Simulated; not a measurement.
# Al₂H (doublet): B3LYP, wB97M-V over a scan of the distance Al1–Al2, cc-pVDZ

How well do these functionals follow the top wave-function level for Al₂H (doublet) over a scan of the distance Al1–Al2?

The runs use an electronic-structure code, Gaussian basis; cc-pVDZ, all electrons in the functionals.

To be run: B3LYP, wB97M-V, at 2.187 Å; 2.462 Å; 2.677 Å; 2.934 Å; 3.331 Å; 3.672 Å; 4.389 Å; 5.011 Å; 5.770 Å; 7.310 Å; 9.311 Å.

## (1) The geometry

The geometry derives from a PBE0/def2-TZVP stationary point (not a proven minimum). One bond is set to the value named and the two fragments are kept rigid.

3 atoms, charge 0, spin multiplicity 2.

Atoms are counted from 1 here; the program's logs count them from 0.

Bond lengths: Al1–Al2 2.677 Å, Al1–H3 1.619 Å. Angles: Al2–Al1–H3 180.0°.

As a file:

```
Al    0.0000    0.0000    0.3526
Al    0.0000    0.0000   -2.3244
H     0.0000    0.0000    1.9718
```

No dispersion term is added; wB97M-V holds VV10 nonlocal correlation. B3LYP takes the VWN-RPA correlation.

The geometry shown and the zero of energy belong to the point 2.677 Å. The yardstick, FCI, and other wave-function levels (R restricted, U unrestricted, valence and pair active spaces) come from earlier runs.

## (2) B3LYP, 2.187 Å

in.yaml reads:

```yaml
crystal:
  periodic: [false, false, false]
  atoms:
    - {symbol: Al, position_ang: [0.000000, 0.000000, 0.189257]}
    - {symbol: Al, position_ang: [0.000000, 0.000000, -1.997743]}
    - {symbol: H, position_ang: [0.000000, 0.000000, 1.808487]}
basis:
  gaussian: {orbitals: cc-pVDZ}
magnetization: {spin_polarized: true, initial_magnetization: 1}
hamiltonian: {xc: {name: B3LYP}}
```

Run with:

```bash
> dft run in.yaml --threads 1 --pin off --events-out ev --progress --plain --max-ram 2816MiB --backend cpu
```

Output:

```text
Functional definition: B3LYP
  name "B3LYP"
  cite "Stephens, Devlin, Chabalowski & Frisch, J. Phys. Chem. 98, 11623 (1994) doi:10.1021/j100096a001"
  cite "Becke, Phys. Rev. A 38, 3098 (1988) doi:10.1103/PhysRevA.38.3098"
  cite "Lee, Yang & Parr, Phys. Rev. B 37, 785 (1988) doi:10.1103/PhysRevB.37.785"
  cite "Vosko, Wilk & Nusair, Can. J. Phys. 58, 1200 (1980) doi:10.1139/p80-159"
  parameter a0 = 0.2
  parameter ax = 0.72
  parameter ac = 0.81
  exchange = (1 - a0 - ax)*slater_x + ax*b88_x + a0*exact_x
  correlation = (1 - ac)*vwn_rpa_c + ac*lyp_c
406 factors; integrals over basis functions are off by at most 9.8e-4 eV
mean field evaluation 1: about -13207.3305 eV, gradient 6.1e0 eV
mean field evaluation 2: about -13207.6552 eV, gradient 2.6e0 eV
mean field evaluation 4: about -13207.7251 eV, gradient 6.1e-1 eV
mean field evaluation 8: about -13207.7524 eV, gradient 3.8e-2 eV
mean field evaluation 16: about -13207.7525 eV, gradient 5.5e-5 eV
mean field evaluation 32: about -13207.3078 eV, gradient 6.3e0 eV
mean field evaluation 64: about -13207.7525 eV, gradient 9.6e-6 eV
mean field evaluation 96: about -13207.7525 eV, gradient 6.8e-6 eV
mean field evaluation 128: about -13207.6870 eV, gradient 1.7e0 eV
mean field -13207.84224229 eV, -485.3792498071 hartree, gradient 3.8e-5 eV, S^2 1.308395; 16 other end points of the search recorded, 0 dependent functions left out
reference -13207.84244329 eV, -485.3792571939 hartree; 14, 13 occupied and 27, 28 virtual orbitals, 406 factors
Total energy: -13207.84244329 eV, -485.3792571939 hartree
```

Run time: 6 s. Hardware: 1 thread of AMD EPYC 7R13, shared host.

From the report: ⟨S²⟩ of the determinant 1.308 (pure doublet: 0.75). The determinant is far from a pure spin state, so its energy mixes those of several spin states (harmless only where they are near-degenerate, as at dissociation).

## (3) B3LYP, 2.462 Å

in.yaml reads:

```yaml
crystal:
  periodic: [false, false, false]
  atoms:
    - {symbol: Al, position_ang: [0.000000, 0.000000, 0.280923]}
    - {symbol: Al, position_ang: [0.000000, 0.000000, -2.181077]}
    - {symbol: H, position_ang: [0.000000, 0.000000, 1.900153]}
basis:
  gaussian: {orbitals: cc-pVDZ}
magnetization: {spin_polarized: true, initial_magnetization: 1}
hamiltonian: {xc: {name: B3LYP}}
```

Same command.

Output (excerpt; [...] marks lines left out):

```text
Functional definition: B3LYP
  name "B3LYP"
  cite "Stephens, Devlin, Chabalowski & Frisch, J. Phys. Chem. 98, 11623 (1994) doi:10.1021/j100096a001"
  cite "Becke, Phys. Rev. A 38, 3098 (1988) doi:10.1103/PhysRevA.38.3098"
  cite "Lee, Yang & Parr, Phys. Rev. B 37, 785 (1988) doi:10.1103/PhysRevB.37.785"
  cite "Vosko, Wilk & Nusair, Can. J. Phys. 58, 1200 (1980) doi:10.1139/p80-159"
[...]
406 factors; integrals over basis functions are off by at most 9.8e-4 eV
[...]
mean field -13208.64204320 eV, -485.4086419486 hartree, gradient 5.6e-6 eV, S^2 0.754395; 4 other end points of the search recorded, 0 dependent functions left out
reference -13208.64224778 eV, -485.4086494667 hartree; 14, 13 occupied and 27, 28 virtual orbitals, 406 factors
Total energy: -13208.64224778 eV, -485.4086494667 hartree
```

It took 2 s on 1 thread of AMD EPYC 7R13, shared host.

From the report: ⟨S²⟩ of the determinant 0.754 (pure doublet: 0.75).

## (4) B3LYP, 2.677 Å

in.yaml reads:

```yaml
crystal:
  periodic: [false, false, false]
  atoms:
    - {symbol: Al, position_ang: [0.000000, 0.000000, 0.352569]}
    - {symbol: Al, position_ang: [0.000000, 0.000000, -2.324369]}
    - {symbol: H, position_ang: [0.000000, 0.000000, 1.971799]}
basis:
  gaussian: {orbitals: cc-pVDZ}
magnetization: {spin_polarized: true, initial_magnetization: 1}
hamiltonian: {xc: {name: B3LYP}}
```

Launched as before.

Output (excerpt; [...] marks lines left out):

```text
Functional definition: B3LYP
  name "B3LYP"
  cite "Stephens, Devlin, Chabalowski & Frisch, J. Phys. Chem. 98, 11623 (1994) doi:10.1021/j100096a001"
  cite "Becke, Phys. Rev. A 38, 3098 (1988) doi:10.1103/PhysRevA.38.3098"
  cite "Lee, Yang & Parr, Phys. Rev. B 37, 785 (1988) doi:10.1103/PhysRevB.37.785"
  cite "Vosko, Wilk & Nusair, Can. J. Phys. 58, 1200 (1980) doi:10.1139/p80-159"
[...]
406 factors; integrals over basis functions are off by at most 1.0e-3 eV
[...]
mean field -13208.81181879 eV, -485.4148810862 hartree, gradient 2.8e-5 eV, S^2 0.754375; 2 other end points of the search recorded, 0 dependent functions left out
reference -13208.81202593 eV, -485.4148886986 hartree; 14, 13 occupied and 27, 28 virtual orbitals, 406 factors
Total energy: -13208.81202593 eV, -485.4148886986 hartree
```

It took 1.8 s on 1 thread of AMD EPYC 7R13, shared host.

From the report: ⟨S²⟩ of the determinant 0.754 (pure doublet: 0.75).

## (5) B3LYP, 2.934 Å

in.yaml reads:

```yaml
crystal:
  periodic: [false, false, false]
  atoms:
    - {symbol: Al, position_ang: [0.000000, 0.000000, 0.438257]}
    - {symbol: Al, position_ang: [0.000000, 0.000000, -2.495743]}
    - {symbol: H, position_ang: [0.000000, 0.000000, 2.057487]}
basis:
  gaussian: {orbitals: cc-pVDZ}
magnetization: {spin_polarized: true, initial_magnetization: 1}
hamiltonian: {xc: {name: B3LYP}}
```

Same command.

Output (excerpt; [...] marks lines left out):

```text
Functional definition: B3LYP
  name "B3LYP"
  cite "Stephens, Devlin, Chabalowski & Frisch, J. Phys. Chem. 98, 11623 (1994) doi:10.1021/j100096a001"
  cite "Becke, Phys. Rev. A 38, 3098 (1988) doi:10.1103/PhysRevA.38.3098"
  cite "Lee, Yang & Parr, Phys. Rev. B 37, 785 (1988) doi:10.1103/PhysRevB.37.785"
  cite "Vosko, Wilk & Nusair, Can. J. Phys. 58, 1200 (1980) doi:10.1139/p80-159"
[...]
406 factors; integrals over basis functions are off by at most 1.0e-3 eV
[...]
mean field -13208.73988173 eV, -485.4122374479 hartree, gradient 2.2e-5 eV, S^2 0.754071; 2 other end points of the search recorded, 0 dependent functions left out
reference -13208.74009131 eV, -485.4122451500 hartree; 14, 13 occupied and 27, 28 virtual orbitals, 406 factors
Total energy: -13208.74009131 eV, -485.4122451500 hartree
```

Run time: 1.4 s. Hardware: 1 thread of AMD EPYC 7R13, shared host.

From the report: ⟨S²⟩ of the determinant 0.754 (pure doublet: 0.75).

From 2.677 Å: +6.9 kJ/mol.

## (6) B3LYP, 3.331 Å

in.yaml reads:

```yaml
crystal:
  periodic: [false, false, false]
  atoms:
    - {symbol: Al, position_ang: [0.000000, 0.000000, 0.570590]}
    - {symbol: Al, position_ang: [0.000000, 0.000000, -2.760410]}
    - {symbol: H, position_ang: [0.000000, 0.000000, 2.189820]}
basis:
  gaussian: {orbitals: cc-pVDZ}
magnetization: {spin_polarized: true, initial_magnetization: 1}
hamiltonian: {xc: {name: B3LYP}}
```

Launched as before.

Output (excerpt; [...] marks lines left out):

```text
Functional definition: B3LYP
  name "B3LYP"
  cite "Stephens, Devlin, Chabalowski & Frisch, J. Phys. Chem. 98, 11623 (1994) doi:10.1021/j100096a001"
  cite "Becke, Phys. Rev. A 38, 3098 (1988) doi:10.1103/PhysRevA.38.3098"
  cite "Lee, Yang & Parr, Phys. Rev. B 37, 785 (1988) doi:10.1103/PhysRevB.37.785"
  cite "Vosko, Wilk & Nusair, Can. J. Phys. 58, 1200 (1980) doi:10.1139/p80-159"
[...]
406 factors; integrals over basis functions are off by at most 1.0e-3 eV
[...]
mean field -13208.44037594 eV, -485.4012308134 hartree, gradient 6.3e-5 eV, S^2 0.753279; 5 other end points of the search recorded, 0 dependent functions left out
reference -13208.44059007 eV, -485.4012386826 hartree; 14, 13 occupied and 27, 28 virtual orbitals, 406 factors
Total energy: -13208.44059007 eV, -485.4012386826 hartree
```

Run time: 1.7 s. Hardware: 1 thread of AMD EPYC 7R13, shared host.

From the report: ⟨S²⟩ of the determinant 0.753 (pure doublet: 0.75).

From 2.677 Å: +35.8 kJ/mol.

## (7) B3LYP, 3.672 Å

in.yaml reads:

```yaml
crystal:
  periodic: [false, false, false]
  atoms:
    - {symbol: Al, position_ang: [0.000000, 0.000000, 0.684257]}
    - {symbol: Al, position_ang: [0.000000, 0.000000, -2.987743]}
    - {symbol: H, position_ang: [0.000000, 0.000000, 2.303487]}
basis:
  gaussian: {orbitals: cc-pVDZ}
magnetization: {spin_polarized: true, initial_magnetization: 1}
hamiltonian: {xc: {name: B3LYP}}
```

Same command.

Output (excerpt; [...] marks lines left out):

```text
Functional definition: B3LYP
  name "B3LYP"
  cite "Stephens, Devlin, Chabalowski & Frisch, J. Phys. Chem. 98, 11623 (1994) doi:10.1021/j100096a001"
  cite "Becke, Phys. Rev. A 38, 3098 (1988) doi:10.1103/PhysRevA.38.3098"
  cite "Lee, Yang & Parr, Phys. Rev. B 37, 785 (1988) doi:10.1103/PhysRevB.37.785"
  cite "Vosko, Wilk & Nusair, Can. J. Phys. 58, 1200 (1980) doi:10.1139/p80-159"
[...]
406 factors; integrals over basis functions are off by at most 1.0e-3 eV
[...]
mean field -13208.20883428 eV, -485.3927218142 hartree, gradient 2.2e-5 eV, S^2 0.753208; 7 other end points of the search recorded, 0 dependent functions left out
reference -13208.20905420 eV, -485.3927298960 hartree; 14, 13 occupied and 27, 28 virtual orbitals, 406 factors
Total energy: -13208.20905420 eV, -485.3927298960 hartree
```

Wall time 3 s (1 thread of AMD EPYC 7R13, shared host).

From the report: ⟨S²⟩ of the determinant 0.753 (pure doublet: 0.75).

From 2.677 Å: +58.2 kJ/mol.

## (8) B3LYP, 4.389 Å

in.yaml reads:

```yaml
crystal:
  periodic: [false, false, false]
  atoms:
    - {symbol: Al, position_ang: [0.000000, 0.000000, 0.923257]}
    - {symbol: Al, position_ang: [0.000000, 0.000000, -3.465743]}
    - {symbol: H, position_ang: [0.000000, 0.000000, 2.542487]}
basis:
  gaussian: {orbitals: cc-pVDZ}
magnetization: {spin_polarized: true, initial_magnetization: 1}
hamiltonian: {xc: {name: B3LYP}}
```

Same command.

Output (excerpt; [...] marks lines left out):

```text
Functional definition: B3LYP
  name "B3LYP"
  cite "Stephens, Devlin, Chabalowski & Frisch, J. Phys. Chem. 98, 11623 (1994) doi:10.1021/j100096a001"
  cite "Becke, Phys. Rev. A 38, 3098 (1988) doi:10.1103/PhysRevA.38.3098"
  cite "Lee, Yang & Parr, Phys. Rev. B 37, 785 (1988) doi:10.1103/PhysRevB.37.785"
  cite "Vosko, Wilk & Nusair, Can. J. Phys. 58, 1200 (1980) doi:10.1139/p80-159"
[...]
406 factors; integrals over basis functions are off by at most 1.1e-3 eV
[...]
mean field -13207.96379736 eV, -485.3837168734 hartree, gradient 6.3e-6 eV, S^2 0.753769; 9 other end points of the search recorded, 0 dependent functions left out
reference -13207.96402969 eV, -485.3837254114 hartree; 14, 13 occupied and 27, 28 virtual orbitals, 406 factors
Total energy: -13207.96402969 eV, -485.3837254114 hartree
```

Wall time 3.3 s (1 thread of AMD EPYC 7R13, shared host).

From the report: ⟨S²⟩ of the determinant 0.754 (pure doublet: 0.75).

From 2.677 Å: +81.8 kJ/mol.

## (9) B3LYP, 5.011 Å

in.yaml reads:

```yaml
crystal:
  periodic: [false, false, false]
  atoms:
    - {symbol: Al, position_ang: [0.000000, 0.000000, 1.130590]}
    - {symbol: Al, position_ang: [0.000000, 0.000000, -3.880410]}
    - {symbol: H, position_ang: [0.000000, 0.000000, 2.749820]}
basis:
  gaussian: {orbitals: cc-pVDZ}
magnetization: {spin_polarized: true, initial_magnetization: 1}
hamiltonian: {xc: {name: B3LYP}}
```

The command is unchanged.

Output (excerpt; [...] marks lines left out):

```text
Functional definition: B3LYP
  name "B3LYP"
  cite "Stephens, Devlin, Chabalowski & Frisch, J. Phys. Chem. 98, 11623 (1994) doi:10.1021/j100096a001"
  cite "Becke, Phys. Rev. A 38, 3098 (1988) doi:10.1103/PhysRevA.38.3098"
  cite "Lee, Yang & Parr, Phys. Rev. B 37, 785 (1988) doi:10.1103/PhysRevB.37.785"
  cite "Vosko, Wilk & Nusair, Can. J. Phys. 58, 1200 (1980) doi:10.1139/p80-159"
[...]
406 factors; integrals over basis functions are off by at most 1.1e-3 eV
[...]
mean field -13207.89401345 eV, -485.3811523622 hartree, gradient 2.8e-6 eV, S^2 0.753950; 9 other end points of the search recorded, 0 dependent functions left out
reference -13207.89425418 eV, -485.3811612090 hartree; 14, 13 occupied and 27, 28 virtual orbitals, 406 factors
Total energy: -13207.89425418 eV, -485.3811612090 hartree
```

Run time: 4 s. Hardware: 1 thread of AMD EPYC 7R13, shared host.

From the report: ⟨S²⟩ of the determinant 0.754 (pure doublet: 0.75).

From 2.677 Å: +88.6 kJ/mol.

## (10) B3LYP, 5.770 Å

in.yaml reads:

```yaml
crystal:
  periodic: [false, false, false]
  atoms:
    - {symbol: Al, position_ang: [0.000000, 0.000000, 1.383590]}
    - {symbol: Al, position_ang: [0.000000, 0.000000, -4.386410]}
    - {symbol: H, position_ang: [0.000000, 0.000000, 3.002820]}
basis:
  gaussian: {orbitals: cc-pVDZ}
magnetization: {spin_polarized: true, initial_magnetization: 1}
hamiltonian: {xc: {name: B3LYP}}
```

Same command.

Output (excerpt; [...] marks lines left out):

```text
Functional definition: B3LYP
  name "B3LYP"
  cite "Stephens, Devlin, Chabalowski & Frisch, J. Phys. Chem. 98, 11623 (1994) doi:10.1021/j100096a001"
  cite "Becke, Phys. Rev. A 38, 3098 (1988) doi:10.1103/PhysRevA.38.3098"
  cite "Lee, Yang & Parr, Phys. Rev. B 37, 785 (1988) doi:10.1103/PhysRevB.37.785"
  cite "Vosko, Wilk & Nusair, Can. J. Phys. 58, 1200 (1980) doi:10.1139/p80-159"
[...]
406 factors; integrals over basis functions are off by at most 1.1e-3 eV
[...]
mean field -13207.86650376 eV, -485.3801413998 hartree, gradient 2.5e-6 eV, S^2 0.753983; 7 other end points of the search recorded, 0 dependent functions left out
reference -13207.86675678 eV, -485.3801506982 hartree; 14, 13 occupied and 27, 28 virtual orbitals, 406 factors
Total energy: -13207.86675678 eV, -485.3801506982 hartree
```

Wall time 3 s (1 thread of AMD EPYC 7R13, shared host).

From the report: ⟨S²⟩ of the determinant 0.754 (pure doublet: 0.75).

From 2.677 Å: +91.2 kJ/mol.

## (11) B3LYP, 7.310 Å

in.yaml reads:

```yaml
crystal:
  periodic: [false, false, false]
  atoms:
    - {symbol: Al, position_ang: [0.000000, 0.000000, 1.896923]}
    - {symbol: Al, position_ang: [0.000000, 0.000000, -5.413077]}
    - {symbol: H, position_ang: [0.000000, 0.000000, 3.516153]}
basis:
  gaussian: {orbitals: cc-pVDZ}
magnetization: {spin_polarized: true, initial_magnetization: 1}
hamiltonian: {xc: {name: B3LYP}}
```

The command is unchanged.

Output (excerpt; [...] marks lines left out):

```text
Functional definition: B3LYP
  name "B3LYP"
  cite "Stephens, Devlin, Chabalowski & Frisch, J. Phys. Chem. 98, 11623 (1994) doi:10.1021/j100096a001"
  cite "Becke, Phys. Rev. A 38, 3098 (1988) doi:10.1103/PhysRevA.38.3098"
  cite "Lee, Yang & Parr, Phys. Rev. B 37, 785 (1988) doi:10.1103/PhysRevB.37.785"
  cite "Vosko, Wilk & Nusair, Can. J. Phys. 58, 1200 (1980) doi:10.1139/p80-159"
[...]
406 factors; integrals over basis functions are off by at most 1.1e-3 eV
[...]
mean field -13207.85678516 eV, -485.3797842478 hartree, gradient 3.1e-6 eV, S^2 0.753979; 8 other end points of the search recorded, 0 dependent functions left out
reference -13207.85705822 eV, -485.3797942824 hartree; 14, 13 occupied and 27, 28 virtual orbitals, 406 factors
Total energy: -13207.85705822 eV, -485.3797942824 hartree
```

Run time: 4 s. Hardware: 1 thread of AMD EPYC 7R13, shared host.

From the report: ⟨S²⟩ of the determinant 0.754 (pure doublet: 0.75).

From 2.677 Å: +92.1 kJ/mol.

## (12) B3LYP, 9.311 Å

in.yaml reads:

```yaml
crystal:
  periodic: [false, false, false]
  atoms:
    - {symbol: Al, position_ang: [0.000000, 0.000000, 2.563923]}
    - {symbol: Al, position_ang: [0.000000, 0.000000, -6.747077]}
    - {symbol: H, position_ang: [0.000000, 0.000000, 4.183153]}
basis:
  gaussian: {orbitals: cc-pVDZ}
magnetization: {spin_polarized: true, initial_magnetization: 1}
hamiltonian: {xc: {name: B3LYP}}
```

Same command.

Output (excerpt; [...] marks lines left out):

```text
Functional definition: B3LYP
  name "B3LYP"
  cite "Stephens, Devlin, Chabalowski & Frisch, J. Phys. Chem. 98, 11623 (1994) doi:10.1021/j100096a001"
  cite "Becke, Phys. Rev. A 38, 3098 (1988) doi:10.1103/PhysRevA.38.3098"
  cite "Lee, Yang & Parr, Phys. Rev. B 37, 785 (1988) doi:10.1103/PhysRevB.37.785"
  cite "Vosko, Wilk & Nusair, Can. J. Phys. 58, 1200 (1980) doi:10.1139/p80-159"
[...]
406 factors; integrals over basis functions are off by at most 1.1e-3 eV
[...]
mean field -13207.85453041 eV, -485.3797013873 hartree, gradient 7.0e-6 eV, S^2 0.753979; 8 other end points of the search recorded, 0 dependent functions left out
reference -13207.85482957 eV, -485.3797123811 hartree; 14, 13 occupied and 27, 28 virtual orbitals, 406 factors
Total energy: -13207.85482957 eV, -485.3797123811 hartree
```

It took 4.8 s on 1 thread of AMD EPYC 7R13, shared host.

From the report: ⟨S²⟩ of the determinant 0.754 (pure doublet: 0.75).

From 2.677 Å: +92.4 kJ/mol.

## (13) wB97M-V, 2.187 Å

in.yaml reads:

```yaml
crystal:
  periodic: [false, false, false]
  atoms:
    - {symbol: Al, position_ang: [0.000000, 0.000000, 0.189257]}
    - {symbol: Al, position_ang: [0.000000, 0.000000, -1.997743]}
    - {symbol: H, position_ang: [0.000000, 0.000000, 1.808487]}
basis:
  gaussian: {orbitals: cc-pVDZ}
magnetization: {spin_polarized: true, initial_magnetization: 1}
hamiltonian: {xc: {name: wB97M-V}}
output: {forces: true, orbitals: {seedname: orbitals}}
```

Launched as before.

Output (excerpt; [...] marks lines left out):

```text
Functional definition: wB97M-V
  name "wB97M-V"
  cite "Mardirossian & Head-Gordon, J. Chem. Phys. 144, 214110 (2016) doi:10.1063/1.4952647"
  cite "Becke, J. Chem. Phys. 107, 8554 (1997) doi:10.1063/1.475007"
  cite "Vydrov & Van Voorhis, J. Chem. Phys. 133, 244103 (2010) doi:10.1063/1.3521275"
  # Of w^i u^j: cxij and so on, Table III.
[...]
  gx(w, u) = 1 - cx + cx01*u + cx10*w
  gss(w, u) = css00 + css04*u^4 + css10*w + css20*w^2 + css43*w^4*u^3
  gos(w, u) = cos00 + cos10*w + (cos20 + cos21*u)*w^2 + (cos60 + cos61*u)*w^6
[...]
      + integral(e_c_pw_mod_opposite_spin*gos(b97_w_opposite, b97_u_opposite)) + vv10(b, c)
406 factors; integrals over basis functions are off by at most 9.8e-4 eV
151 factors; integrals over basis functions are off by at most 2.2e-5 eV
[...]
mean field -13205.63503867 eV, -485.2981365703 hartree, gradient 5.4e-6 eV, S^2 0.751229; 3 other end points of the search recorded, 0 dependent functions left out
[...]
reference -13205.63507506 eV, -485.2981379074 hartree; 14, 13 occupied and 27, 28 virtual orbitals, 406 factors
Total energy: -13205.63507506 eV, -485.2981379074 hartree
Atom 0 at     0.000000     0.000000     0.189257 Å, force     0.000000     0.000000     5.325440 eV/Å
Atom 1 at     0.000000     0.000000    -1.997743 Å, force     0.000000     0.000000    -5.297556 eV/Å
Atom 2 at     0.000000     0.000000     1.808487 Å, force    -0.000000     0.000000    -0.027885 eV/Å
Dipole moment:     0.000000    -0.000000     0.283781 e Å
```

It took 9 s on 1 thread of AMD EPYC 7R13, shared host.

From the report: ⟨S²⟩ of the determinant 0.751 (pure doublet: 0.75).

## (14) wB97M-V, 2.462 Å

in.yaml reads:

```yaml
crystal:
  periodic: [false, false, false]
  atoms:
    - {symbol: Al, position_ang: [0.000000, 0.000000, 0.280923]}
    - {symbol: Al, position_ang: [0.000000, 0.000000, -2.181077]}
    - {symbol: H, position_ang: [0.000000, 0.000000, 1.900153]}
basis:
  gaussian: {orbitals: cc-pVDZ}
magnetization: {spin_polarized: true, initial_magnetization: 1}
hamiltonian: {xc: {name: wB97M-V}}
output: {forces: true, orbitals: {seedname: orbitals}}
```

Same command.

Output (excerpt; [...] marks lines left out):

```text
Functional definition: wB97M-V
  name "wB97M-V"
  cite "Mardirossian & Head-Gordon, J. Chem. Phys. 144, 214110 (2016) doi:10.1063/1.4952647"
  cite "Becke, J. Chem. Phys. 107, 8554 (1997) doi:10.1063/1.475007"
  cite "Vydrov & Van Voorhis, J. Chem. Phys. 133, 244103 (2010) doi:10.1063/1.3521275"
  # Of w^i u^j: cxij and so on, Table III.
[...]
  gx(w, u) = 1 - cx + cx01*u + cx10*w
  gss(w, u) = css00 + css04*u^4 + css10*w + css20*w^2 + css43*w^4*u^3
  gos(w, u) = cos00 + cos10*w + (cos20 + cos21*u)*w^2 + (cos60 + cos61*u)*w^6
[...]
      + integral(e_c_pw_mod_opposite_spin*gos(b97_w_opposite, b97_u_opposite)) + vv10(b, c)
406 factors; integrals over basis functions are off by at most 9.8e-4 eV
151 factors; integrals over basis functions are off by at most 2.0e-5 eV
[...]
mean field -13206.49719228 eV, -485.3298201311 hartree, gradient 8.5e-6 eV, S^2 0.751117; 2 other end points of the search recorded, 0 dependent functions left out
[...]
reference -13206.49722917 eV, -485.3298214867 hartree; 14, 13 occupied and 27, 28 virtual orbitals, 406 factors
Total energy: -13206.49722917 eV, -485.3298214867 hartree
Atom 0 at     0.000000     0.000000     0.280923 Å, force    -0.000000    -0.000000     1.497125 eV/Å
Atom 1 at     0.000000     0.000000    -2.181077 Å, force     0.000000     0.000000    -1.475848 eV/Å
Atom 2 at     0.000000     0.000000     1.900153 Å, force     0.000000     0.000000    -0.021277 eV/Å
Dipole moment:     0.000000     0.000000     0.100120 e Å
```

It took 5.5 s on 1 thread of AMD EPYC 7R13, shared host.

From the report: ⟨S²⟩ of the determinant 0.751 (pure doublet: 0.75).

(Continued in part 2 of 2.)
